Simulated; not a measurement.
# BCl+ (doublet): one geometry, many settings at distance B1–Cl2 = 1.283 Å

Aim: run BCl+ (doublet) at one geometry under a spread of methods and options, and see what each costs and gives.

Program: an electronic-structure code, Gaussian basis. Level of theory: the settings change from run to run. These are calculated values, not measurements.

14 further runs of the same task are left out: 14 that didn't finish.

## (1) What is computed

The geometry derives from a PBE0/def2-TZVP stationary point (not a proven minimum). One bond is set to the value named and the two fragments are kept rigid.

2 atoms, charge 1, spin multiplicity 2.

Atoms are counted from 1 here; the program's logs count them from 0.

Bond lengths: B1–Cl2 1.283 Å.

Coordinates:

```xyz
2

B     0.0000    0.0000    0.0000
Cl    0.0000    0.0000    1.2830
```

## (2) BCCD(T) on UHF/6-31G

Contents of in.yaml:

```yaml
crystal:
  periodic: [false, false, false]
  atoms:
    - {symbol: B, position_ang: [0.000000, 0.000000, 0.000000]}
    - {symbol: Cl, position_ang: [0.000000, 0.000000, 1.283000]}
basis:
  gaussian: {orbitals: 6-31G}
total_charge: 1
magnetization: {spin_polarized: true, initial_magnetization: 1}
correlation: {method: bccd_t, electrons: outside_noble_gas}
```

On the command line:

```sh
$ dft run in.yaml --threads 1 --pin off --events-out ev --progress --plain --max-ram 2393MiB
```

The log of the run:

```text
Functional definition: HF
  name "HF"
  cite "Fock, Z. Phys. 61, 126 (1930) doi:10.1007/BF01340294"
  parent pbe
  exchange = exact_x
  correlation = 0
266 factors; integrals over basis functions are off by at most 9.7e-5 eV
mean field evaluation 1: about -13156.2818 eV, gradient 1.4e1 eV
mean field evaluation 2: about -13156.5184 eV, gradient 1.5e1 eV
mean field evaluation 4: about -13158.1620 eV, gradient 1.9e0 eV
mean field evaluation 8: about -13158.2481 eV, gradient 7.6e-2 eV
mean field evaluation 16: about -13158.2483 eV, gradient 2.8e-6 eV
mean field -13158.24828182 eV, -483.5567053760 hartree, gradient 2.8e-6 eV, S^2 0.768311; 0 other end points of the search recorded, 0 dependent functions left out
6 core orbitals not correlated: weight in the atoms' cores, before any rotation towards them, 1.000 or more for the frozen orbitals, at most 0.000 for the correlated occupied ones
reference -13158.24828182 eV, -483.5567053760 hartree; 5, 4 occupied and 11, 12 virtual orbitals, 266 factors
second order -1.97193613 eV of doubles, -0.00000000 eV of singles
cycle   1  -2.07612548 eV  change   -1.0e-1 eV  update   6.2e-2
cycle   2  -2.17293011 eV  change   -9.7e-2 eV  update   2.2e-2
cycle   3  -2.20965798 eV  change   -3.7e-2 eV  update   1.3e-2
cycle   4  -2.21389858 eV  change   -4.2e-3 eV  update   4.8e-3
cycle   5  -2.21681247 eV  change   -2.9e-3 eV  update   1.6e-3
cycle   6  -2.21694457 eV  change   -1.3e-4 eV  update   4.4e-4
cycle   7  -2.21688634 eV  change    5.8e-5 eV  update   1.5e-4
cycle   8  -2.21692215 eV  change   -3.6e-5 eV  update   5.9e-5
cycle   9  -2.21689611 eV  change    2.6e-5 eV  update   1.5e-5
cycle  10  -2.21689757 eV  change   -1.5e-6 eV  update   3.9e-6
perturbative correction -0.10244684 eV, -0.0037648519 hartree
Total energy: -13160.56762623 eV, -483.6419397110 hartree
```

It took 1.3 s on 1 thread of AMD EPYC 7R43, shared host.

From the report: ⟨S²⟩ of the determinant 0.768 (pure doublet: 0.75); correlation -2.3193 eV; largest double amplitude 0.06.

## (3) NEVPT2(3,6)/def2-SVPD

Contents of in.yaml:

```yaml
crystal:
  periodic: [false, false, false]
  atoms:
    - {symbol: B, position_ang: [0.000000, 0.000000, 0.000000]}
    - {symbol: Cl, position_ang: [0.000000, 0.000000, 1.283000]}
basis:
  gaussian: {orbitals: def2-SVPD}
total_charge: 1
magnetization: {spin_polarized: false, initial_magnetization: 1}
correlation: {method: sc_nevpt2, electrons: outside_noble_gas, active_space: {window: {electrons: 3, orbitals: 6}}}
```

Same command.

The log of the run, shortened:

```text
Functional definition: HF
  name "HF"
  cite "Fock, Z. Phys. 61, 126 (1930) doi:10.1007/BF01340294"
  parent pbe
[...]
446 factors; integrals over basis functions are off by at most 5.5e-4 eV
[...]
mean field -13156.61446867 eV, -483.4966638499 hartree, gradient 2.6e-6 eV, S^2 0.750000; 0 other end points of the search recorded, 0 dependent functions left out
reference -13156.61446867 eV, -483.4966638499 hartree; 11, 10 occupied and 36, 37 virtual orbitals, 446 factors
state -13157.20685016 eV, -483.5184334682 hartree
state -13157.20685016 eV, -483.5184334682 hartree; corrected -13161.59042169 eV, -483.6795267506 hartree
state -13157.17828483 eV, -483.5173837117 hartree
state -13157.17828483 eV, -483.5173837117 hartree; corrected -13161.65396446 eV, -483.6818619043 hartree
state -13157.17828483 eV, -483.5173837117 hartree; corrected -13161.65396446 eV, -483.6818619043 hartree
WARN: the results are in doubt because another end's mean lies 0.029 eV lower, and its corrected mean 0.064 eV higher
Total energy: -13161.65396446 eV, -483.6818619043 hartree
In doubt: another end's mean lies 0.029 eV lower, and its corrected mean 0.064 eV higher
```

It took 14 s on 1 thread of AMD EPYC 7R43, shared host.

From the report: 90 determinants; active occupations 1.97, 1.00, 0.02, 0.01, 0.00, 0.00. Mind the lines of doubt at the end of the log.

## (4) MP2 on UHF/6-31G

Contents of in.yaml:

```yaml
crystal:
  periodic: [false, false, false]
  atoms:
    - {symbol: B, position_ang: [0.000000, 0.000000, 0.000000]}
    - {symbol: Cl, position_ang: [0.000000, 0.000000, 1.283000]}
basis:
  gaussian: {orbitals: 6-31G, point_charges: [{charge: -1.00, position_ang: [4.897, 0.355, -0.128]}]}
total_charge: 1
magnetization: {spin_polarized: true, initial_magnetization: 1}
correlation: {method: mp2, electrons: outside_noble_gas}
scf: {lower_state_search: off}
```

The command is unchanged.

The log of the run, shortened:

```text
Functional definition: HF
  name "HF"
  cite "Fock, Z. Phys. 61, 126 (1930) doi:10.1007/BF01340294"
  parent pbe
[...]
266 factors; integrals over basis functions are off by at most 9.7e-5 eV
[...]
mean field -13161.16046567 eV, -483.6637261584 hartree, gradient 2.7e-6 eV, S^2 0.767699; 0 other end points of the search recorded, 0 dependent functions left out
6 core orbitals not correlated: weight in the atoms' cores, before any rotation towards them, 1.000 or more for the frozen orbitals, at most 0.000 for the correlated occupied ones
reference -13161.16046567 eV, -483.6637261584 hartree; 5, 4 occupied and 11, 12 virtual orbitals, 266 factors
second order -1.96108454 eV of doubles, -0.00000000 eV of singles
Total energy: -13163.12155021 eV, -483.7357946859 hartree
Checks for a lower state left out: stability, starts, cluster_reference, orbital_swaps, neighbouring_geometries, increment
```

It took 0.38 s on 1 thread of AMD EPYC 7R43, shared host.

From the report: ⟨S²⟩ of the determinant 0.768 (pure doublet: 0.75).

## (5) MP2 on ROHF/STO-3G

Contents of in.yaml:

```yaml
crystal:
  periodic: [false, false, false]
  atoms:
    - {symbol: B, position_ang: [0.000000, 0.000000, 0.000000]}
    - {symbol: Cl, position_ang: [0.000000, 0.000000, 1.283000]}
basis:
  gaussian: {orbitals: STO-3G, point_charges: [{charge: 0.50, position_ang: [2.731, 0.792, 0.994]}]}
total_charge: 1
magnetization: {spin_polarized: false, initial_magnetization: 1}
correlation: {method: mp2, electrons: outside_noble_gas}
```

The command is unchanged.

The log of the run:

```text
Functional definition: HF
  name "HF"
  cite "Fock, Z. Phys. 61, 126 (1930) doi:10.1007/BF01340294"
  parent pbe
  exchange = exact_x
  correlation = 0
157 factors; integrals over basis functions are off by at most 5.7e-5 eV
mean field evaluation 1: about -13012.4485 eV, gradient 1.9e1 eV
mean field evaluation 2: about -13012.4568 eV, gradient 1.9e1 eV
mean field evaluation 4: about -13014.3667 eV, gradient 7.9e-1 eV
mean field evaluation 8: about -13014.3711 eV, gradient 1.5e-6 eV
mean field -13014.37111464 eV, -478.2693170054 hartree, gradient 5.1e-6 eV, S^2 0.750000; 0 other end points of the search recorded, 0 dependent functions left out
mean field evaluation 16: about -13014.4286 eV, gradient 9.1e-4 eV
6 core orbitals not correlated: weight in the atoms' cores, before any rotation towards them, 1.000 or more for the frozen orbitals, at most 0.000 for the correlated occupied ones
reference -13014.37111464 eV, -478.2693170054 hartree; 5, 4 occupied and 3, 4 virtual orbitals, 157 factors
second order -1.12636093 eV of doubles, -0.02073238 eV of singles
Total energy: -13015.51820795 eV, -478.3114719070 hartree
```

It took 0.28 s on 1 thread of AMD EPYC 7R43, shared host.

## (6) CCSDT(Q) on ROHF/6-31G

Contents of in.yaml:

```yaml
crystal:
  periodic: [false, false, false]
  atoms:
    - {symbol: B, position_ang: [0.000000, 0.000000, 0.000000]}
    - {symbol: Cl, position_ang: [0.000000, 0.000000, 1.283000]}
basis:
  gaussian: {orbitals: 6-31G, fitting: {mean_field: def2-universal-jkfit}}
total_charge: 1
magnetization: {spin_polarized: false, initial_magnetization: 1}
correlation: {method: ccsdt_q, electrons: all, diis_vectors: 1}
```

Same command.

The log of the run, shortened:

```text
Functional definition: HF
  name "HF"
  cite "Fock, Z. Phys. 61, 126 (1930) doi:10.1007/BF01340294"
  parent pbe
[...]
203 factors; integrals over basis functions are off by at most 8.2e-4 eV
[...]
mean field -13158.18232496 eV, -483.5542815059 hartree, gradient 4.2e-7 eV, S^2 0.750000; 0 other end points of the search recorded, 0 dependent functions left out
[...]
reference -13158.18232496 eV, -483.5542815059 hartree; 11, 10 occupied and 11, 12 virtual orbitals, 203 factors
second order -2.09520494 eV of doubles, -0.02309137 eV of singles
cycle   1  -2.22897101 eV  change   -1.1e-1 eV  update   7.5e-2
[...]
cycle  27  -2.50214463 eV  change    6.9e-8 eV  update   5.9e-7
perturbative correction 0.00785453 eV, 0.0002886485 hartree
Total energy: -13160.67661506 eV, -483.6459449764 hartree
```

Run time: 38 s. Hardware: 1 thread of AMD EPYC 7R43, shared host; peak memory 0.47 GiB.

From the report: correlation -2.4943 eV; T1 0.015; largest double amplitude 0.06.

## (7) The runs in one table

Where basis and cores are those of an earlier FCI/6-31G run (-13160.5762 eV), and the state is the same kind, the miss against it is given. † marks a result that the program doubts.

| level | correlated | functions | energy (eV) | from FCI (meV) | time |
| --- | --- | --- | --- | --- | --- |
| BCCD(T) on UHF/6-31G | outside noble gas | 22 | -13160.5676 | 8.5 | 1.3 s |
| NEVPT2(3,6)/def2-SVPD † | outside noble gas | 47 | -13161.6540 |  | 14 s |
| MP2 on UHF/6-31G (beside a point charge) | outside noble gas | 22 | -13163.1216 |  | 0.38 s |
| MP2 on ROHF/STO-3G (beside a point charge) | outside noble gas | 14 | -13015.5182 |  | 0.28 s |
| CCSDT(Q) on ROHF/6-31G | all | 22 | -13160.6766 |  | 38 s |

## (8) What came out

| quantity | value |
| --- | --- |
| runs | 5 |
| quickest | MP2 on ROHF/STO-3G (beside a point charge), 0.28 s |
| slowest | CCSDT(Q) on ROHF/6-31G, 38 s |

In words: Total energies in different bases, with other cores or another treatment of relativity can't be set against each other. CCSDT(Q) on ROHF/6-31G took 136 times as long as MP2 on ROHF/STO-3G (beside a point charge); the jobs differ in more than the method.
